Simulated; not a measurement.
# SiPH (singlet): RKS PBE0, RPA-PBE over a scan of the distance Si1–P2, 6-31G

Aim: run SiPH (singlet) with these functionals over a scan of the distance Si1–P2, and hold them against the top wave-function level at the same points.

The runs use an electronic-structure code, Gaussian basis; 6-31G, all electrons in the functionals, frozen cores in the correlation of double hybrids and RPA.

The runs, in order: RKS PBE0, RPA-PBE, at 1.558 Å; 1.751 Å; 1.944 Å; 2.125 Å; 2.333 Å; 2.713 Å; 3.051 Å; 3.587 Å; 4.347 Å; 5.186 Å; 6.672 Å (not every functional at every point).

19 further runs of the same task are left out: 1 for a known fault of the program, 15 that didn't finish, 3 set aside as unsound or not needed.

## 1. What is computed

The geometry derives from a PBE0/def2-TZVP stationary point (not a proven minimum). One bond is set to the value named and the two fragments are kept rigid.

3 atoms, charge 0, spin multiplicity 1.

Atoms are counted from 1 here; the program's logs count them from 0.

Bond lengths: Si1–P2 1.944 Å, Si1–H3 1.483 Å. Angles: P2–Si1–H3 180.0°.

No dispersion term is added.

The geometry shown and the zero of energy belong to the point 1.944 Å. The yardstick, FCI, and other wave-function levels (R restricted, U unrestricted, valence and pair active spaces) come from earlier runs.

## 2. RKS PBE0, 1.751 Å

Contents of in.yaml:

```yaml
crystal:
  periodic: [false, false, false]
  atoms:
    - {symbol: Si, position_ang: [0.000000, 0.000000, 0.089333]}
    - {symbol: P, position_ang: [0.000000, 0.000000, -1.661667]}
    - {symbol: H, position_ang: [0.000000, 0.000000, 1.572333]}
basis:
  gaussian: {orbitals: 6-31G}
hamiltonian: {xc: {name: PBE0}}
```

Started as:

```console
> dft run in.yaml --threads 1 --pin off --events-out ev --progress --plain --max-ram 2393MiB
```

What it wrote:

```text
Functional definition: PBE0
  name "PBE0"
  cite "Adamo & Barone, J. Chem. Phys. 110, 6158 (1999) doi:10.1063/1.478522"
  cite "Perdew, Burke & Ernzerhof, Phys. Rev. Lett. 77, 3865 (1996) doi:10.1103/PhysRevLett.77.3865"
  parent pbe
  parameter a = 0.25
  parameter kappa = 0.804
  parameter beta = 0.06672455060314922
  exchange = (1 - a)*pbe_x(kappa = kappa, mu = beta*pi^2/3) + a*exact_x
  correlation = pbe_c(beta = beta)
312 factors; integrals over basis functions are off by at most 1.5e-4 eV
mean field evaluation 1: about -17168.8199 eV, gradient 1.9e1 eV
mean field evaluation 2: about -17162.2973 eV, gradient 4.4e1 eV
mean field evaluation 4: about -17170.2173 eV, gradient 5.6e-1 eV
mean field evaluation 8: about -17170.2194 eV, gradient 8.6e-4 eV
mean field -17170.21941671 eV, -630.9939251715 hartree, gradient 4.4e-6 eV, S^2 0.000000; 0 other end points of the search recorded, 0 dependent functions left out
reference -17170.21943600 eV, -630.9939258803 hartree; 15, 15 occupied and 13, 13 virtual orbitals, 312 factors
Total energy: -17170.21943600 eV, -630.9939258803 hartree
```

It took 0.39 s on 1 thread of Arm Neoverse V2, shared host.

## 3. RKS PBE0, 1.944 Å

Contents of in.yaml:

```yaml
crystal:
  periodic: [false, false, false]
  atoms:
    - {symbol: Si, position_ang: [0.000000, 0.000000, 0.153800]}
    - {symbol: P, position_ang: [0.000000, 0.000000, -1.790600]}
    - {symbol: H, position_ang: [0.000000, 0.000000, 1.636800]}
basis:
  gaussian: {orbitals: 6-31G}
hamiltonian: {xc: {name: PBE0}}
```

The command is unchanged.

What it wrote:

```text
Functional definition: PBE0
  name "PBE0"
  cite "Adamo & Barone, J. Chem. Phys. 110, 6158 (1999) doi:10.1063/1.478522"
  cite "Perdew, Burke & Ernzerhof, Phys. Rev. Lett. 77, 3865 (1996) doi:10.1103/PhysRevLett.77.3865"
  parent pbe
  parameter a = 0.25
  parameter kappa = 0.804
  parameter beta = 0.06672455060314922
  exchange = (1 - a)*pbe_x(kappa = kappa, mu = beta*pi^2/3) + a*exact_x
  correlation = pbe_c(beta = beta)
312 factors; integrals over basis functions are off by at most 1.7e-4 eV
mean field evaluation 1: about -17169.9857 eV, gradient 1.9e1 eV
mean field evaluation 2: about -17158.3443 eV, gradient 5.4e1 eV
mean field evaluation 4: about -17171.5349 eV, gradient 5.2e-1 eV
mean field evaluation 8: about -17171.5367 eV, gradient 7.3e-3 eV
mean field -17171.53669655 eV, -631.0423343127 hartree, gradient 3.6e-5 eV, S^2 0.000000; 0 other end points of the search recorded, 0 dependent functions left out
reference -17171.53671601 eV, -631.0423350278 hartree; 15, 15 occupied and 13, 13 virtual orbitals, 312 factors
Total energy: -17171.53671601 eV, -631.0423350278 hartree
```

Wall time 0.39 s (1 thread of Arm Neoverse V2, shared host).

## 4. RKS PBE0, 2.125 Å

Contents of in.yaml:

```yaml
crystal:
  periodic: [false, false, false]
  atoms:
    - {symbol: Si, position_ang: [0.000000, 0.000000, 0.214000]}
    - {symbol: P, position_ang: [0.000000, 0.000000, -1.911000]}
    - {symbol: H, position_ang: [0.000000, 0.000000, 1.697000]}
basis:
  gaussian: {orbitals: 6-31G}
hamiltonian: {xc: {name: PBE0}}
```

Same command.

What it wrote:

```text
Functional definition: PBE0
  name "PBE0"
  cite "Adamo & Barone, J. Chem. Phys. 110, 6158 (1999) doi:10.1063/1.478522"
  cite "Perdew, Burke & Ernzerhof, Phys. Rev. Lett. 77, 3865 (1996) doi:10.1103/PhysRevLett.77.3865"
  parent pbe
  parameter a = 0.25
  parameter kappa = 0.804
  parameter beta = 0.06672455060314922
  exchange = (1 - a)*pbe_x(kappa = kappa, mu = beta*pi^2/3) + a*exact_x
  correlation = pbe_c(beta = beta)
312 factors; integrals over basis functions are off by at most 1.8e-4 eV
mean field evaluation 1: about -17169.6141 eV, gradient 2.1e1 eV
mean field evaluation 2: about -17150.6309 eV, gradient 6.4e1 eV
mean field evaluation 4: about -17171.4471 eV, gradient 9.2e-1 eV
mean field evaluation 8: about -17171.4516 eV, gradient 3.9e-3 eV
mean field -17171.45155230 eV, -631.0392053193 hartree, gradient 2.4e-5 eV, S^2 0.000000; 0 other end points of the search recorded, 0 dependent functions left out
reference -17171.45157218 eV, -631.0392060499 hartree; 15, 15 occupied and 13, 13 virtual orbitals, 312 factors
Total energy: -17171.45157218 eV, -631.0392060499 hartree
```

It took 0.39 s on 1 thread of Arm Neoverse V2, shared host.

From 1.944 Å: +0.085 eV.

## 5. RKS PBE0, 2.333 Å

Contents of in.yaml:

```yaml
crystal:
  periodic: [false, false, false]
  atoms:
    - {symbol: Si, position_ang: [0.000000, 0.000000, 0.283333]}
    - {symbol: P, position_ang: [0.000000, 0.000000, -2.049667]}
    - {symbol: H, position_ang: [0.000000, 0.000000, 1.766333]}
basis:
  gaussian: {orbitals: 6-31G}
hamiltonian: {xc: {name: PBE0}}
```

Launched as before.

What it wrote:

```text
Functional definition: PBE0
  name "PBE0"
  cite "Adamo & Barone, J. Chem. Phys. 110, 6158 (1999) doi:10.1063/1.478522"
  cite "Perdew, Burke & Ernzerhof, Phys. Rev. Lett. 77, 3865 (1996) doi:10.1103/PhysRevLett.77.3865"
  parent pbe
  parameter a = 0.25
  parameter kappa = 0.804
  parameter beta = 0.06672455060314922
  exchange = (1 - a)*pbe_x(kappa = kappa, mu = beta*pi^2/3) + a*exact_x
  correlation = pbe_c(beta = beta)
312 factors; integrals over basis functions are off by at most 1.9e-4 eV
mean field evaluation 1: about -17168.2986 eV, gradient 2.3e1 eV
mean field evaluation 2: about -17138.6652 eV, gradient 7.1e1 eV
mean field evaluation 4: about -17170.5420 eV, gradient 5.6e0 eV
mean field evaluation 8: about -17170.6703 eV, gradient 5.2e-2 eV
mean field evaluation 16: about -17170.6692 eV, gradient 5.8e-5 eV
mean field -17170.66923757 eV, -631.0104557832 hartree, gradient 5.8e-5 eV, S^2 0.000000; 0 other end points of the search recorded, 0 dependent functions left out
reference -17170.66925803 eV, -631.0104565348 hartree; 15, 15 occupied and 13, 13 virtual orbitals, 312 factors
Total energy: -17170.66925803 eV, -631.0104565348 hartree
```

It took 0.39 s on 1 thread of Arm Neoverse V2, shared host.

From 1.944 Å: +0.867 eV.

## 6. RKS PBE0, 2.713 Å

Contents of in.yaml:

```yaml
crystal:
  periodic: [false, false, false]
  atoms:
    - {symbol: Si, position_ang: [0.000000, 0.000000, 0.410000]}
    - {symbol: P, position_ang: [0.000000, 0.000000, -2.303000]}
    - {symbol: H, position_ang: [0.000000, 0.000000, 1.893000]}
basis:
  gaussian: {orbitals: 6-31G}
hamiltonian: {xc: {name: PBE0}}
```

Launched as before.

What it wrote:

```text
Functional definition: PBE0
  name "PBE0"
  cite "Adamo & Barone, J. Chem. Phys. 110, 6158 (1999) doi:10.1063/1.478522"
  cite "Perdew, Burke & Ernzerhof, Phys. Rev. Lett. 77, 3865 (1996) doi:10.1103/PhysRevLett.77.3865"
  parent pbe
  parameter a = 0.25
  parameter kappa = 0.804
  parameter beta = 0.06672455060314922
  exchange = (1 - a)*pbe_x(kappa = kappa, mu = beta*pi^2/3) + a*exact_x
  correlation = pbe_c(beta = beta)
312 factors; integrals over basis functions are off by at most 1.9e-4 eV
mean field evaluation 1: about -17164.9634 eV, gradient 2.7e1 eV
mean field evaluation 2: about -17118.6922 eV, gradient 7.2e1 eV
mean field evaluation 4: about -17165.2938 eV, gradient 2.7e1 eV
mean field evaluation 8: about -17168.8164 eV, gradient 1.8e0 eV
mean field evaluation 16: about -17168.8296 eV, gradient 1.9e-4 eV
mean field -17168.82963593 eV, -630.9428516696 hartree, gradient 7.4e-6 eV, S^2 0.000000; 0 other end points of the search recorded, 0 dependent functions left out
reference -17168.82965715 eV, -630.9428524497 hartree; 15, 15 occupied and 13, 13 virtual orbitals, 312 factors
Total energy: -17168.82965715 eV, -630.9428524497 hartree
```

Run time: 0.42 s. Hardware: 1 thread of Arm Neoverse V2, shared host.

From 1.944 Å: +2.707 eV.

## 7. RKS PBE0, 3.051 Å

Contents of in.yaml:

```yaml
crystal:
  periodic: [false, false, false]
  atoms:
    - {symbol: Si, position_ang: [0.000000, 0.000000, 0.522667]}
    - {symbol: P, position_ang: [0.000000, 0.000000, -2.528333]}
    - {symbol: H, position_ang: [0.000000, 0.000000, 2.005667]}
basis:
  gaussian: {orbitals: 6-31G}
hamiltonian: {xc: {name: PBE0}}
```

Same command.

What it wrote:

```text
Functional definition: PBE0
  name "PBE0"
  cite "Adamo & Barone, J. Chem. Phys. 110, 6158 (1999) doi:10.1063/1.478522"
  cite "Perdew, Burke & Ernzerhof, Phys. Rev. Lett. 77, 3865 (1996) doi:10.1103/PhysRevLett.77.3865"
  parent pbe
  parameter a = 0.25
  parameter kappa = 0.804
  parameter beta = 0.06672455060314922
  exchange = (1 - a)*pbe_x(kappa = kappa, mu = beta*pi^2/3) + a*exact_x
  correlation = pbe_c(beta = beta)
312 factors; integrals over basis functions are off by at most 1.9e-4 eV
mean field evaluation 1: about -17162.3189 eV, gradient 2.8e1 eV
mean field evaluation 2: about -17108.2128 eV, gradient 7.1e1 eV
mean field evaluation 4: about -17165.4413 eV, gradient 2.0e1 eV
mean field evaluation 8: about -17166.3548 eV, gradient 1.6e1 eV
mean field -17167.48309888 eV, -630.8933673459 hartree, gradient 1.5e-5 eV, S^2 0.000000; 0 other end points of the search recorded, 0 dependent functions left out
reference -17167.48312038 eV, -630.8933681360 hartree; 15, 15 occupied and 13, 13 virtual orbitals, 312 factors
Total energy: -17167.48312038 eV, -630.8933681360 hartree
```

Wall time 0.45 s (1 thread of Arm Neoverse V2, shared host).

From 1.944 Å: +4.054 eV.

## 8. RKS PBE0, 3.587 Å

Contents of in.yaml:

```yaml
crystal:
  periodic: [false, false, false]
  atoms:
    - {symbol: Si, position_ang: [0.000000, 0.000000, 0.701333]}
    - {symbol: P, position_ang: [0.000000, 0.000000, -2.885667]}
    - {symbol: H, position_ang: [0.000000, 0.000000, 2.184333]}
basis:
  gaussian: {orbitals: 6-31G}
hamiltonian: {xc: {name: PBE0}}
```

The command is unchanged.

What it wrote:

```text
Functional definition: PBE0
  name "PBE0"
  cite "Adamo & Barone, J. Chem. Phys. 110, 6158 (1999) doi:10.1063/1.478522"
  cite "Perdew, Burke & Ernzerhof, Phys. Rev. Lett. 77, 3865 (1996) doi:10.1103/PhysRevLett.77.3865"
  parent pbe
  parameter a = 0.25
  parameter kappa = 0.804
  parameter beta = 0.06672455060314922
  exchange = (1 - a)*pbe_x(kappa = kappa, mu = beta*pi^2/3) + a*exact_x
  correlation = pbe_c(beta = beta)
312 factors; integrals over basis functions are off by at most 2.0e-4 eV
mean field evaluation 1: about -17160.6116 eV, gradient 2.4e1 eV
mean field evaluation 2: about -17100.8966 eV, gradient 6.9e1 eV
mean field evaluation 4: about -17149.9938 eV, gradient 5.7e1 eV
mean field evaluation 8: about -17166.2136 eV, gradient 1.1e-2 eV
mean field evaluation 16: about -17166.0468 eV, gradient 5.4e0 eV
mean field -17166.21364503 eV, -630.8467157772 hartree, gradient 2.2e-5 eV, S^2 0.000000; 3 other end points of the search recorded, 0 dependent functions left out
reference -17166.21366727 eV, -630.8467165945 hartree; 15, 15 occupied and 13, 13 virtual orbitals, 312 factors
Total energy: -17166.21366727 eV, -630.8467165945 hartree
```

Run time: 0.63 s. Hardware: 1 thread of Arm Neoverse V2, shared host.

From 1.944 Å: +5.323 eV.

## 9. RKS PBE0, 4.347 Å

Contents of in.yaml:

```yaml
crystal:
  periodic: [false, false, false]
  atoms:
    - {symbol: Si, position_ang: [0.000000, 0.000000, 0.954667]}
    - {symbol: P, position_ang: [0.000000, 0.000000, -3.392333]}
    - {symbol: H, position_ang: [0.000000, 0.000000, 2.437667]}
basis:
  gaussian: {orbitals: 6-31G}
hamiltonian: {xc: {name: PBE0}}
```

Same command.

What it wrote, shortened:

```text
Functional definition: PBE0
  name "PBE0"
  cite "Adamo & Barone, J. Chem. Phys. 110, 6158 (1999) doi:10.1063/1.478522"
  cite "Perdew, Burke & Ernzerhof, Phys. Rev. Lett. 77, 3865 (1996) doi:10.1103/PhysRevLett.77.3865"
  parent pbe
[...]
312 factors; integrals over basis functions are off by at most 2.0e-4 eV
[...]
mean field -17165.49803471 eV, -630.8204175830 hartree, gradient 1.2e-6 eV, S^2 0.000000; 9 other end points of the search recorded, 0 dependent functions left out
reference -17165.49805921 eV, -630.8204184836 hartree; 15, 15 occupied and 13, 13 virtual orbitals, 312 factors
Total energy: -17165.49805921 eV, -630.8204184836 hartree
```

Wall time 2.3 s (1 thread of Arm Neoverse V2, shared host).

From 1.944 Å: +6.039 eV.

## 10. RKS PBE0, 5.186 Å

Contents of in.yaml:

```yaml
crystal:
  periodic: [false, false, false]
  atoms:
    - {symbol: Si, position_ang: [0.000000, 0.000000, 1.234333]}
    - {symbol: P, position_ang: [0.000000, 0.000000, -3.951667]}
    - {symbol: H, position_ang: [0.000000, 0.000000, 2.717333]}
basis:
  gaussian: {orbitals: 6-31G}
hamiltonian: {xc: {name: PBE0}}
```

Launched as before.

What it wrote, shortened:

```text
Functional definition: PBE0
  name "PBE0"
  cite "Adamo & Barone, J. Chem. Phys. 110, 6158 (1999) doi:10.1063/1.478522"
  cite "Perdew, Burke & Ernzerhof, Phys. Rev. Lett. 77, 3865 (1996) doi:10.1103/PhysRevLett.77.3865"
  parent pbe
[...]
312 factors; integrals over basis functions are off by at most 2.8e-4 eV
[...]
mean field -17165.26263666 eV, -630.8117668645 hartree, gradient 1.4e-6 eV, S^2 0.000000; 7 other end points of the search recorded, 0 dependent functions left out
reference -17165.26266326 eV, -630.8117678419 hartree; 15, 15 occupied and 13, 13 virtual orbitals, 312 factors
Total energy: -17165.26266326 eV, -630.8117678419 hartree
```

Run time: 2.6 s. Hardware: 1 thread of Arm Neoverse V2, shared host.

From 1.944 Å: +6.274 eV.

## 11. RKS PBE0, 6.672 Å

Contents of in.yaml:

```yaml
crystal:
  periodic: [false, false, false]
  atoms:
    - {symbol: Si, position_ang: [0.000000, 0.000000, 1.729667]}
    - {symbol: P, position_ang: [0.000000, 0.000000, -4.942333]}
    - {symbol: H, position_ang: [0.000000, 0.000000, 3.212667]}
basis:
  gaussian: {orbitals: 6-31G}
hamiltonian: {xc: {name: PBE0}}
```

The command is unchanged.

What it wrote, shortened:

```text
Functional definition: PBE0
  name "PBE0"
  cite "Adamo & Barone, J. Chem. Phys. 110, 6158 (1999) doi:10.1063/1.478522"
  cite "Perdew, Burke & Ernzerhof, Phys. Rev. Lett. 77, 3865 (1996) doi:10.1103/PhysRevLett.77.3865"
  parent pbe
[...]
312 factors; integrals over basis functions are off by at most 2.0e-4 eV
[...]
mean field -17165.13491134 eV, -630.8070730456 hartree, gradient 1.5e-6 eV, S^2 0.000000; 12 other end points of the search recorded, 0 dependent functions left out
reference -17165.13494106 eV, -630.8070741377 hartree; 15, 15 occupied and 13, 13 virtual orbitals, 312 factors
Total energy: -17165.13494106 eV, -630.8070741377 hartree
```

Wall time 7.5 s (1 thread of Arm Neoverse V2, shared host).

From 1.944 Å: +6.402 eV.

## 12. RPA-PBE, 1.558 Å

Contents of in.yaml:

```yaml
crystal:
  periodic: [false, false, false]
  atoms:
    - {symbol: Si, position_ang: [0.000000, 0.000000, 0.025000]}
    - {symbol: P, position_ang: [0.000000, 0.000000, -1.533000]}
    - {symbol: H, position_ang: [0.000000, 0.000000, 1.508000]}
basis:
  gaussian: {orbitals: 6-31G}
hamiltonian: {xc: {name: PBE}}
correlation: {method: rpa, electrons: outside_noble_gas}
```

Launched as before.

What it wrote, shortened:

```text
Functional definition: PBE
  name "PBE"
  cite "Perdew, Burke & Ernzerhof, Phys. Rev. Lett. 77, 3865 (1996) doi:10.1103/PhysRevLett.77.3865"
  parent pbe
[...]
312 factors; integrals over basis functions are off by at most 1.3e-4 eV
[...]
mean field -17164.56700201 eV, -630.7862027623 hartree, gradient 8.4e-7 eV, S^2 0.000000; 0 other end points of the search recorded, 0 dependent functions left out
10 core orbitals not correlated: weight in the atoms' cores, before any rotation towards them, 1.000 or more for the frozen orbitals, at most 0.000 for the correlated occupied ones
reference -17139.41759015 eV, -629.8619789233 hartree; 5, 5 occupied and 13, 13 virtual orbitals, 312 factors
Total energy: -17144.35300625 eV, -630.0433521198 hartree
```

Wall time 0.57 s (1 thread of Arm Neoverse V2, shared host).

## 13. RPA-PBE, 1.751 Å

Contents of in.yaml:

```yaml
crystal:
  periodic: [false, false, false]
  atoms:
    - {symbol: Si, position_ang: [0.000000, 0.000000, 0.089333]}
    - {symbol: P, position_ang: [0.000000, 0.000000, -1.661667]}
    - {symbol: H, position_ang: [0.000000, 0.000000, 1.572333]}
basis:
  gaussian: {orbitals: 6-31G}
magnetization: {spin_polarized: true, initial_magnetization: 0}
hamiltonian: {xc: {name: PBE}}
correlation: {method: rpa, electrons: outside_noble_gas}
```

Launched as before.

What it wrote, shortened:

```text
Functional definition: PBE
  name "PBE"
  cite "Perdew, Burke & Ernzerhof, Phys. Rev. Lett. 77, 3865 (1996) doi:10.1103/PhysRevLett.77.3865"
  parent pbe
[...]
312 factors; integrals over basis functions are off by at most 1.5e-4 eV
[...]
mean field -17168.92466049 eV, -630.9463437579 hartree, gradient 4.4e-7 eV, S^2 0.000000; 0 other end points of the search recorded, 0 dependent functions left out
10 core orbitals not correlated: weight in the atoms' cores, before any rotation towards them, 1.000 or more for the frozen orbitals, at most 0.000 for the correlated occupied ones
reference -17143.63819243 eV, -630.0170831966 hartree; 5, 5 occupied and 13, 13 virtual orbitals, 312 factors
Total energy: -17148.96483338 eV, -630.2128336410 hartree
```

It took 0.69 s on 1 thread of Arm Neoverse V2, shared host.

From the report: ⟨S²⟩ of the determinant 0.000 (pure singlet: 0.00).

## 14. RPA-PBE, 1.944 Å

Contents of in.yaml:

```yaml
crystal:
  periodic: [false, false, false]
  atoms:
    - {symbol: Si, position_ang: [0.000000, 0.000000, 0.153800]}
    - {symbol: P, position_ang: [0.000000, 0.000000, -1.790600]}
    - {symbol: H, position_ang: [0.000000, 0.000000, 1.636800]}
basis:
  gaussian: {orbitals: 6-31G}
magnetization: {spin_polarized: true, initial_magnetization: 0}
hamiltonian: {xc: {name: PBE}}
correlation: {method: rpa, electrons: outside_noble_gas}
```

Same command.

What it wrote, shortened:

```text
Functional definition: PBE
  name "PBE"
  cite "Perdew, Burke & Ernzerhof, Phys. Rev. Lett. 77, 3865 (1996) doi:10.1103/PhysRevLett.77.3865"
  parent pbe
[...]
312 factors; integrals over basis functions are off by at most 1.7e-4 eV
[...]
mean field -17170.34504346 eV, -630.9985418692 hartree, gradient 7.3e-8 eV, S^2 0.000000; 2 other end points of the search recorded, 0 dependent functions left out
10 core orbitals not correlated: weight in the atoms' cores, before any rotation towards them, 1.000 or more for the frozen orbitals, at most 0.000 for the correlated occupied ones
reference -17144.84255216 eV, -630.0613426001 hartree; 5, 5 occupied and 13, 13 virtual orbitals, 312 factors
Total energy: -17150.61293055 eV, -630.2734000946 hartree
```

It took 0.81 s on 1 thread of Arm Neoverse V2, shared host.

From the report: ⟨S²⟩ of the determinant 0.000 (pure singlet: 0.00).

## 15. RPA-PBE, 2.125 Å

Contents of in.yaml:

```yaml
crystal:
  periodic: [false, false, false]
  atoms:
    - {symbol: Si, position_ang: [0.000000, 0.000000, 0.214000]}
    - {symbol: P, position_ang: [0.000000, 0.000000, -1.911000]}
    - {symbol: H, position_ang: [0.000000, 0.000000, 1.697000]}
basis:
  gaussian: {orbitals: 6-31G}
magnetization: {spin_polarized: true, initial_magnetization: 0}
hamiltonian: {xc: {name: PBE}}
correlation: {method: rpa, electrons: outside_noble_gas}
```

Launched as before.

What it wrote, shortened:

```text
Functional definition: PBE
  name "PBE"
  cite "Perdew, Burke & Ernzerhof, Phys. Rev. Lett. 77, 3865 (1996) doi:10.1103/PhysRevLett.77.3865"
  parent pbe
[...]
312 factors; integrals over basis functions are off by at most 1.8e-4 eV
[...]
mean field -17170.36174411 eV, -630.9991556068 hartree, gradient 2.8e-6 eV, S^2 0.000000; 2 other end points of the search recorded, 0 dependent functions left out
10 core orbitals not correlated: weight in the atoms' cores, before any rotation towards them, 1.000 or more for the frozen orbitals, at most 0.000 for the correlated occupied ones
reference -17144.61297922 eV, -630.0529059504 hartree; 5, 5 occupied and 13, 13 virtual orbitals, 312 factors
Total energy: -17150.82371368 eV, -630.2811462318 hartree
```

Wall time 0.99 s (1 thread of Arm Neoverse V2, shared host).

From the report: ⟨S²⟩ of the determinant 0.000 (pure singlet: 0.00).

From 1.944 Å: -0.211 eV.

(Part 1 of 2 ends here.)
